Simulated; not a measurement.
### Question
C (graphite, P6_3/mmc) is relaxed with the unnamed program at the PBEsol level (PAW). What lattice parameters of the conventional cell result?

### Answer
a = 2.459 Å, c = 7.311 Å.

### Question
Is it a metal or does it have a gap at this level?

### Answer
No gap at this level.

Measured, for comparison: c (Å) 6.670 [0 K or low temperature; as given in Kristian Berland, Øyvind Borck, Per Hyldgaard, Computer Physics Communications (2010), arXiv:1007.3305] against 7.311. The calculation is for a static lattice.

The cell was relaxed with PBEsol under the symmetry of its start. A crystal of weakly bound layers computed without a dispersion correction: the cell and the soft elastic constants depend strongly on that.

Potentials: the earlier of the program's two PAW sets. The files were generated under PBE; for other functionals the program regenerates the frozen cores, and for LDA and PBEsol the local potential too.
